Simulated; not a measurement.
System: zinc-blende ZnTe. Method: PBE0 (plane waves, PAW).

Numerical settings: plane-wave cutoff 460 eV, 8×8×8 k mesh, Fermi–Dirac smearing 0.01 eV, scalar-relativistic PAW data made under PBE.

The direct gap at Γ against volume; x = 100 ln(V/28.885 Å³). One gap is withheld.

| V (Å³/atom) | x | gap (eV) |
|---|---|---|
| 27.440 | -5.13 | ? |
| 28.039 | -2.97 | 2.932 |
| 28.885 | 0.00 | 2.770 |
| 29.607 | 2.47 | 2.637 |
| 30.329 | 4.88 | 2.509 |

### Question
Fit a straight line to the rows shown, give the volume deformation potential and predict the withheld gap.

### Answer
Means of the 4 rows: x̄ = 1.095, ȳ = 2.7120 eV. Σ(x − x̄)(y − ȳ) = -1.8293 and Σ(x − x̄)² = 33.940, so the slope is -0.0539 eV per unit of x, and dE_g/d ln V = -5.4 eV. At x = -5.13: 2.7120 + (-0.0539) × (-5.13 − (1.095)) = 3.048 eV. The run gives 3.052 eV, 0.004 eV above the line.

Measured, for comparison: band gap 2.43 eV (zero-point renormalisation of 40 meV (experimental, the table's column) added back here, direct; inputs from Miglio et al. (2020), arXiv:2011.12765).

Spin–orbit coupling is not included; with these elements it can move the gap by several tenths of an eV or more.
